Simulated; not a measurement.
# B₂H₂ (singlet): correlated methods under varied settings at a displaced geometry (v1)

What do other methods and options give for B₂H₂ (singlet) at this geometry, and how long do they take?

The runs use an electronic-structure code, Gaussian basis; the settings change from run to run.

12 further runs of the same task are left out: 3 for a known fault of the program, 1 for a mislabelled method, 3 that didn't finish, 5 set aside as unsound or not needed.

## Step 1: What is computed

The geometry is a PBE0/def2-TZVP stationary point (not a proven minimum) with its atoms shifted at random (size 0.040 Å).

4 atoms, charge 0, spin multiplicity 1.

Atoms are counted from 1 here; the program's logs count them from 0.

Bond lengths: B1–B2 1.774 Å, B1–H3 1.211 Å, B1–H4 1.205 Å. Angles: B2–B1–H3 118.6°, B2–B1–H4 119.3°, H3–B1–H4 122.1°.

## Step 2: MP2 on UHF/def2-SVP

Input file in.yaml:

```yaml
crystal:
  periodic: [false, false, false]
  atoms:
    - {symbol: B, position_ang: [0.000744, 0.006380, 0.761316]}
    - {symbol: B, position_ang: [-0.000089, -0.009763, -1.012301]}
    - {symbol: H, position_ang: [0.047875, 1.073532, 1.331106]}
    - {symbol: H, position_ang: [-0.054902, -1.037252, 1.360909]}
basis:
  gaussian: {orbitals: def2-SVP}
magnetization: {spin_polarized: true, initial_magnetization: 0}
correlation: {method: mp2, electrons: valence}
output: {forces: true}
```

Command:

```bash
$ dft run in.yaml --threads 1 --pin off --events-out ev --progress --plain --max-ram 2393MiB
```

The log of the run:

```text
Functional definition: HF
  name "HF"
  cite "Fock, Z. Phys. 61, 126 (1930) doi:10.1007/BF01340294"
  parent pbe
  exchange = exact_x
  correlation = 0
393 factors; integrals over basis functions are off by at most 1.6e-3 eV
mean field evaluation 1: about -1368.2234 eV, gradient 8.0e0 eV
mean field evaluation 2: about -1368.2238 eV, gradient 8.0e0 eV
mean field evaluation 4: about -1368.9796 eV, gradient 3.9e-1 eV
mean field evaluation 8: about -1368.9824 eV, gradient 7.1e-4 eV
mean field evaluation 16: about -1369.5857 eV, gradient 3.1e-2 eV
mean field evaluation 32: about -1369.5471 eV, gradient 1.5e0 eV
mean field -1369.58557835 eV, -50.3313416658 hartree, gradient 2.6e-6 eV, S^2 0.861037; 10 other end points of the search recorded, 0 dependent functions left out
2 core orbitals not correlated: weight in the atoms' cores, before any rotation towards them, 1.000 or more for the frozen orbitals, at most 0.000 for the correlated occupied ones
reference -1369.58557835 eV, -50.3313416658 hartree; 4, 4 occupied and 32, 32 virtual orbitals, 393 factors
second order -3.19493212 eV of doubles, -0.00000000 eV of singles
the calculation of the forces begins
Total energy: -1372.78051046 eV, -50.4487532555 hartree
Atom 0 at     0.000744     0.006380     0.761316 Å, force    -0.015472     0.114746    -1.228560 eV/Å
Atom 1 at    -0.000089    -0.009763    -1.012301 Å, force     0.005527     0.005086     1.210379 eV/Å
Atom 2 at     0.047875     1.073532     1.331106 Å, force    -0.000993    -0.187084    -0.017426 eV/Å
Atom 3 at    -0.054902    -1.037252     1.360909 Å, force     0.010937     0.067252     0.035607 eV/Å
Dipole moment:     0.002067    -0.000280     0.199959 e Å
```

Run time: 0.51 s. Hardware: 1 thread of Arm Neoverse V1, shared host.

From the report: ⟨S²⟩ of the determinant 0.861 (pure singlet: 0.00). The determinant is far from a pure spin state, so its energy mixes those of several spin states (harmless only where they are near-degenerate, as at dissociation).

## Step 3: CCSD/STO-3G

Edit in.yaml of step 2 so:

```diff
@@ -8,5 +8,6 @@
 basis:
-  gaussian: {orbitals: def2-SVP}
-magnetization: {spin_polarized: true, initial_magnetization: 0}
-correlation: {method: mp2, electrons: valence}
-output: {forces: true}
+  gaussian: {orbitals: STO-3G}
+magnetization: {spin_polarized: false}
+hamiltonian: {xc: {name: B3LYP}}
+correlation: {method: ccsd, electrons: outside_noble_gas, diis_vectors: 1}
+accuracy: high
```

The command is unchanged.

The log of the run:

```text
Functional definition: B3LYP
  name "B3LYP"
  cite "Stephens, Devlin, Chabalowski & Frisch, J. Phys. Chem. 98, 11623 (1994) doi:10.1021/j100096a001"
  cite "Becke, Phys. Rev. A 38, 3098 (1988) doi:10.1103/PhysRevA.38.3098"
  cite "Lee, Yang & Parr, Phys. Rev. B 37, 785 (1988) doi:10.1103/PhysRevB.37.785"
  cite "Vosko, Wilk & Nusair, Can. J. Phys. 58, 1200 (1980) doi:10.1139/p80-159"
  parameter a0 = 0.2
  parameter ax = 0.72
  parameter ac = 0.81
  exchange = (1 - a0 - ax)*slater_x + ax*b88_x + a0*exact_x
  correlation = (1 - ac)*vwn_rpa_c + ac*lyp_c
188 factors; integrals over basis functions are off by at most 2.0e-8 eV
mean field evaluation 1: about -1361.1884 eV, gradient 5.9e0 eV
mean field evaluation 2: about -1361.1522 eV, gradient 5.9e0 eV
mean field evaluation 4: about -1361.2945 eV, gradient 3.2e-1 eV
mean field evaluation 8: about -1361.2949 eV, gradient 1.2e-3 eV
mean field evaluation 16: about -1361.2949 eV, gradient 1.5e-7 eV
mean field -1361.29487502 eV, -50.0266639382 hartree, gradient 2.9e-8 eV, S^2 0.000000; 2 other end points of the search recorded, 0 dependent functions left out; unrestricted orbitals would lower it
mean field evaluation 32: about -1352.3087 eV, gradient 2.4e-1 eV
2 core orbitals not correlated: weight in the atoms' cores, before any rotation towards them, 1.000 or more for the frozen orbitals, at most 0.000 for the correlated occupied ones
reference -1351.56658390 eV, -49.6691558336 hartree; 4, 4 occupied and 6, 6 virtual orbitals, 188 factors
second order -1.61844111 eV of doubles, -0.04879058 eV of singles
cycle   1  -2.22340375 eV  change   -5.6e-1 eV  update   7.9e-2
cycle   2  -2.67261425 eV  change   -4.5e-1 eV  update   4.3e-2
cycle   3  -2.70272097 eV  change   -3.0e-2 eV  update   1.3e-2
cycle   4  -2.70892268 eV  change   -6.2e-3 eV  update   7.9e-3
cycle   5  -2.70803705 eV  change    8.9e-4 eV  update   5.2e-3
cycle   6  -2.70827274 eV  change   -2.4e-4 eV  update   3.7e-3
cycle   7  -2.70823783 eV  change    3.5e-5 eV  update   2.2e-3
cycle   8  -2.70858291 eV  change   -3.5e-4 eV  update   1.2e-3
cycle   9  -2.70844779 eV  change    1.4e-4 eV  update   6.2e-4
cycle  10  -2.70841977 eV  change    2.8e-5 eV  update   3.2e-4
cycle  11  -2.70831159 eV  change    1.1e-4 eV  update   1.7e-4
cycle  12  -2.70826370 eV  change    4.8e-5 eV  update   9.6e-5
cycle  13  -2.70820807 eV  change    5.6e-5 eV  update   6.5e-5
cycle  14  -2.70816969 eV  change    3.8e-5 eV  update   4.5e-5
cycle  15  -2.70813564 eV  change    3.4e-5 eV  update   3.4e-5
cycle  16  -2.70811470 eV  change    2.1e-5 eV  update   2.4e-5
cycle  17  -2.70809845 eV  change    1.6e-5 eV  update   1.8e-5
cycle  18  -2.70809203 eV  change    6.4e-6 eV  update   1.2e-5
cycle  19  -2.70808833 eV  change    3.7e-6 eV  update   7.9e-6
cycle  20  -2.70808779 eV  change    5.4e-7 eV  update   5.2e-6
cycle  21  -2.70808693 eV  change    8.6e-7 eV  update   3.8e-6
cycle  22  -2.70808622 eV  change    7.1e-7 eV  update   2.9e-6
cycle  23  -2.70808526 eV  change    9.7e-7 eV  update   2.3e-6
cycle  24  -2.70808454 eV  change    7.2e-7 eV  update   1.6e-6
cycle  25  -2.70808398 eV  change    5.6e-7 eV  update   1.0e-6
cycle  26  -2.70808380 eV  change    1.8e-7 eV  update   7.1e-7
cycle  27  -2.70808359 eV  change    2.0e-7 eV  update   5.5e-7
cycle  28  -2.70808362 eV  change   -2.1e-8 eV  update   4.5e-7
cycle  29  -2.70808349 eV  change    1.3e-7 eV  update   3.7e-7
cycle  30  -2.70808347 eV  change    2.2e-8 eV  update   2.8e-7
cycle  31  -2.70808337 eV  change    9.3e-8 eV  update   1.4e-7
cycle  32  -2.70808338 eV  change   -1.1e-8 eV  update   6.4e-8
cycle  33  -2.70808340 eV  change   -1.6e-8 eV  update   4.5e-8
cycle  34  -2.70808339 eV  change    1.1e-8 eV  update   4.3e-8
cycle  35  -2.70808345 eV  change   -5.8e-8 eV  update   1.5e-7
cycle  36  -2.70808358 eV  change   -1.3e-7 eV  update   1.2e-7
cycle  37  -2.70808373 eV  change   -1.5e-7 eV  update   7.6e-8
cycle  38  -2.70808378 eV  change   -4.7e-8 eV  update   4.1e-8
cycle  39  -2.70808379 eV  change   -1.7e-8 eV  update   2.6e-8
cycle  40  -2.70808379 eV  change    2.4e-9 eV  update   1.5e-8
cycle  41  -2.70808379 eV  change    2.3e-9 eV  update   8.5e-9
cycle  42  -2.70808379 eV  change    2.2e-9 eV  update   5.2e-9
cycle  43  -2.70808379 eV  change   3.3e-10 eV  update   3.9e-9
cycle  44  -2.70808379 eV  change   2.3e-10 eV  update   3.1e-9
cycle  45  -2.70808379 eV  change  -5.9e-10 eV  update   2.4e-9
cycle  46  -2.70808379 eV  change  -5.8e-10 eV  update   1.7e-9
cycle  47  -2.70808379 eV  change  -6.6e-10 eV  update   1.1e-9
cycle  48  -2.70808379 eV  change  -3.3e-10 eV  update  7.8e-10
Total energy: -1354.27466769 eV, -49.7686760772 hartree
```

Run time: 0.96 s. Hardware: 1 thread of Arm Neoverse V1, shared host.

From the report: correlation -2.7081 eV; T1 0.009; largest double amplitude 0.13. The orbitals are Kohn-Sham ones, so correlation energy and T1 don't compare with those on Hartree-Fock orbitals.

## Step 4: BCCD on UHF/def2-mTZVP

Input file in.yaml:

```yaml
crystal:
  periodic: [false, false, false]
  atoms:
    - {symbol: B, position_ang: [0.000744, 0.006380, 0.761316]}
    - {symbol: B, position_ang: [-0.000089, -0.009763, -1.012301]}
    - {symbol: H, position_ang: [0.047875, 1.073532, 1.331106]}
    - {symbol: H, position_ang: [-0.054902, -1.037252, 1.360909]}
basis:
  gaussian: {orbitals: def2-mTZVP}
magnetization: {spin_polarized: true, initial_magnetization: 0}
correlation: {method: bccd, electrons: outside_noble_gas}
scf: {lower_state_search: off}
```

Launched as before.

The log of the run:

```text
Functional definition: HF
  name "HF"
  cite "Fock, Z. Phys. 61, 126 (1930) doi:10.1007/BF01340294"
  parent pbe
  exchange = exact_x
  correlation = 0
these checks for a lower state are left out or cut short: stability, starts, cluster_reference, orbital_swaps, neighbouring_geometries, increment
423 factors; integrals over basis functions are off by at most 1.2e-3 eV
mean field evaluation 1: about -1369.5769 eV, gradient 8.4e0 eV
mean field evaluation 2: about -1369.5744 eV, gradient 8.4e0 eV
mean field evaluation 4: about -1370.4232 eV, gradient 5.7e-1 eV
mean field evaluation 8: about -1370.4283 eV, gradient 1.3e-3 eV
mean field -1370.42825150 eV, -50.3623093329 hartree, gradient 3.4e-6 eV, S^2 0.000000; 0 other end points of the search recorded, 0 dependent functions left out
2 core orbitals not correlated: weight in the atoms' cores, before any rotation towards them, 1.000 or more for the frozen orbitals, at most 0.000 for the correlated occupied ones
reference -1370.42825150 eV, -50.3623093329 hartree; 4, 4 occupied and 38, 38 virtual orbitals, 423 factors
second order -3.28718124 eV of doubles, -0.00000000 eV of singles
cycle   1  -3.92536256 eV  change   -6.4e-1 eV  update   7.5e-2
cycle   2  -4.24449776 eV  change   -3.2e-1 eV  update   3.6e-2
cycle   3  -4.27923261 eV  change   -3.5e-2 eV  update   1.4e-2
cycle   4  -4.28196108 eV  change   -2.7e-3 eV  update   6.8e-3
cycle   5  -4.28422306 eV  change   -2.3e-3 eV  update   3.9e-3
cycle   6  -4.28539078 eV  change   -1.2e-3 eV  update   2.3e-3
cycle   7  -4.28612222 eV  change   -7.3e-4 eV  update   1.2e-3
cycle   8  -4.28664434 eV  change   -5.2e-4 eV  update   4.9e-4
cycle   9  -4.28641975 eV  change    2.2e-4 eV  update   1.9e-4
cycle  10  -4.28645661 eV  change   -3.7e-5 eV  update   7.8e-5
cycle  11  -4.28645852 eV  change   -1.9e-6 eV  update   3.6e-5
cycle  12  -4.28646720 eV  change   -8.7e-6 eV  update   1.9e-5
cycle  13  -4.28645721 eV  change    1.0e-5 eV  update   1.5e-5
cycle  14  -4.28644690 eV  change    1.0e-5 eV  update   1.1e-5
cycle  15  -4.28644828 eV  change   -1.4e-6 eV  update   7.9e-6
Total energy: -1374.71469977 eV, -50.5198334015 hartree
Checks for a lower state left out: stability, starts, cluster_reference, orbital_swaps, neighbouring_geometries, increment
```

It took 0.99 s on 1 thread of Arm Neoverse V1, shared host.

From the report: ⟨S²⟩ of the determinant 0.000 (pure singlet: 0.00); correlation -4.2864 eV; largest double amplitude 0.09.

## Step 5: CISD/cc-pVTZ

Edit in.yaml of step 4 so:

```diff
@@ -8,5 +8,4 @@
 basis:
-  gaussian: {orbitals: def2-mTZVP}
-magnetization: {spin_polarized: true, initial_magnetization: 0}
-correlation: {method: bccd, electrons: outside_noble_gas}
-scf: {lower_state_search: off}
+  gaussian: {orbitals: cc-pVTZ}
+correlation: {active_space: {ras: {orbitals: [4, 0, 82], electrons: 8, max_holes: 2, max_particles: 2}, fixed_orbitals: true}}
+accuracy: high
```

Same command.

The log of the run:

```text
Functional definition: HF
  name "HF"
  cite "Fock, Z. Phys. 61, 126 (1930) doi:10.1007/BF01340294"
  parent pbe
  exchange = exact_x
  correlation = 0
1437 factors; integrals over basis functions are off by at most 3.0e-9 eV
mean field evaluation 1: about -1369.6460 eV, gradient 1.2e1 eV
mean field evaluation 2: about -1369.6440 eV, gradient 1.2e1 eV
mean field evaluation 4: about -1370.5212 eV, gradient 8.0e-1 eV
mean field evaluation 8: about -1370.5264 eV, gradient 1.1e-3 eV
mean field evaluation 16: about -1370.5248 eV, gradient 3.1e-1 eV
mean field -1370.52636184 eV, -50.3659148216 hartree, gradient 5.6e-8 eV, S^2 0.000000; 2 other end points of the search recorded, 0 dependent functions left out
reference -1370.52636184 eV, -50.3659148216 hartree; 6, 6 occupied and 82, 82 virtual orbitals, 1437 factors
state -1375.56745601 eV, -50.5511716154 hartree
Total energy: -1375.56745601 eV, -50.5511716154 hartree
```

Run time: 11 s. Hardware: 1 thread of Arm Neoverse V1, shared host; peak memory 0.55 GiB.

From the report: 148,093 determinants.

## Step 6: CCSDT(Q)/def2-SVP

Edit in.yaml of step 5 so:

```diff
@@ -8,4 +8,6 @@
 basis:
-  gaussian: {orbitals: cc-pVTZ}
-correlation: {active_space: {ras: {orbitals: [4, 0, 82], electrons: 8, max_holes: 2, max_particles: 2}, fixed_orbitals: true}}
-accuracy: high
+  gaussian: {orbitals: def2-SVP}
+magnetization: {spin_polarized: false}
+hamiltonian: {xc: {name: r2SCAN}}
+correlation: {method: ccsdt_q, electrons: all}
+scf: {lower_state_search: light}
```

The command is unchanged.

The log of the run:

```text
Functional definition: r2SCAN
  name "r2SCAN"
  cite "Furness, Kaplan, Ning, Perdew & Sun, J. Phys. Chem. Lett. 11, 8208 (2020) doi:10.1021/acs.jpclett.0c02405"
  cite "Furness, Kaplan, Ning, Perdew & Sun, J. Phys. Chem. Lett. 11, 9248 (2020) doi:10.1021/acs.jpclett.0c03077"
  parent r2scan
  parameter k0 = 0.174
  parameter k1 = 0.065
  parameter a1 = 4.9479
  exchange = r2scan_x(k0 = k0, k1 = k1, a1 = a1)
  correlation = r2scan_c
693 factors; integrals over basis functions are off by at most 1.5e-7 eV
mean field evaluation 1: about -1375.8982 eV, gradient 1.4e1 eV
mean field evaluation 2: about -1375.8970 eV, gradient 1.4e1 eV
mean field evaluation 4: about -1376.8490 eV, gradient 1.4e0 eV
mean field evaluation 8: about -1376.8662 eV, gradient 2.0e-1 eV
mean field evaluation 16: about -1376.8665 eV, gradient 1.8e-4 eV
mean field evaluation 32: about -1373.4434 eV, gradient 1.6e1 eV
mean field -1376.86653213 eV, -50.5989117820 hartree, gradient 4.9e-6 eV, S^2 0.000000; 4 other end points of the search recorded, 0 dependent functions left out; unrestricted orbitals would lower it
reference -1368.79848521 eV, -50.3024165266 hartree; 6, 6 occupied and 32, 32 virtual orbitals, 693 factors
second order -3.78868678 eV of doubles, -0.13478711 eV of singles
cycle   1  -4.59865521 eV  change   -6.8e-1 eV  update   7.7e-2
cycle   2  -5.03098498 eV  change   -4.3e-1 eV  update   4.1e-2
cycle   3  -5.10186345 eV  change   -7.1e-2 eV  update   2.0e-2
cycle   4  -5.09988537 eV  change    2.0e-3 eV  update   1.2e-2
cycle   5  -5.10692587 eV  change   -7.0e-3 eV  update   6.7e-3
cycle   6  -5.11040802 eV  change   -3.5e-3 eV  update   5.1e-3
cycle   7  -5.11196491 eV  change   -1.6e-3 eV  update   3.3e-3
cycle   8  -5.11548444 eV  change   -3.5e-3 eV  update   2.2e-3
cycle   9  -5.11682341 eV  change   -1.3e-3 eV  update   1.3e-3
cycle  10  -5.11579047 eV  change    1.0e-3 eV  update   6.6e-4
cycle  11  -5.11611806 eV  change   -3.3e-4 eV  update   2.9e-4
cycle  12  -5.11634392 eV  change   -2.3e-4 eV  update   1.3e-4
cycle  13  -5.11649195 eV  change   -1.5e-4 eV  update   6.7e-5
cycle  14  -5.11653140 eV  change   -3.9e-5 eV  update   4.5e-5
cycle  15  -5.11650602 eV  change    2.5e-5 eV  update   3.6e-5
cycle  16  -5.11647574 eV  change    3.0e-5 eV  update   2.9e-5
cycle  17  -5.11646268 eV  change    1.3e-5 eV  update   2.4e-5
cycle  18  -5.11645899 eV  change    3.7e-6 eV  update   1.8e-5
cycle  19  -5.11647307 eV  change   -1.4e-5 eV  update   1.2e-5
cycle  20  -5.11647949 eV  change   -6.4e-6 eV  update   8.3e-6
cycle  21  -5.11647848 eV  change    1.0e-6 eV  update   6.3e-6
cycle  22  -5.11647865 eV  change   -1.7e-7 eV  update   5.0e-6
cycle  23  -5.11648217 eV  change   -3.5e-6 eV  update   3.6e-6
cycle  24  -5.11648627 eV  change   -4.1e-6 eV  update   2.3e-6
cycle  25  -5.11648821 eV  change   -1.9e-6 eV  update   1.3e-6
cycle  26  -5.11648870 eV  change   -4.9e-7 eV  update   7.6e-7
perturbative correction -0.00695864 eV, -0.0002557253 hartree
Total energy: -1373.92193255 eV, -50.4906997435 hartree
```

Wall time 19 s (1 thread of Arm Neoverse V1, shared host); peak memory 0.32 GiB.

From the report: correlation -5.1234 eV; T1 0.014; largest double amplitude 0.13. The orbitals are Kohn-Sham ones, so correlation energy and T1 don't compare with those on Hartree-Fock orbitals.

## Step 7: All runs side by side

```tsv
level	correlated	functions	energy (eV)	time
MP2 on UHF/def2-SVP	valence	38	-1372.7805	0.51 s
CCSD/STO-3G (on B3LYP orbitals)	outside noble gas	12	-1354.2747	0.96 s
BCCD on UHF/def2-mTZVP	outside noble gas	44	-1374.7147	0.99 s
CISD/cc-pVTZ	valence	88	-1375.5675	11 s
CCSDT(Q)/def2-SVP (on r2SCAN orbitals)	all	38	-1373.9219	19 s
```

## Step 8: What came out

| quantity | value |
| --- | --- |
| runs | 5 |
| quickest | MP2 on UHF/def2-SVP, 0.51 s |
| slowest | CCSDT(Q)/def2-SVP (on r2SCAN orbitals), 19 s |

Total energies in different bases, with other cores or another treatment of relativity can't be set against each other. CCSDT(Q)/def2-SVP (on r2SCAN orbitals) took 37 times as long as MP2 on UHF/def2-SVP; the jobs differ in more than the method.
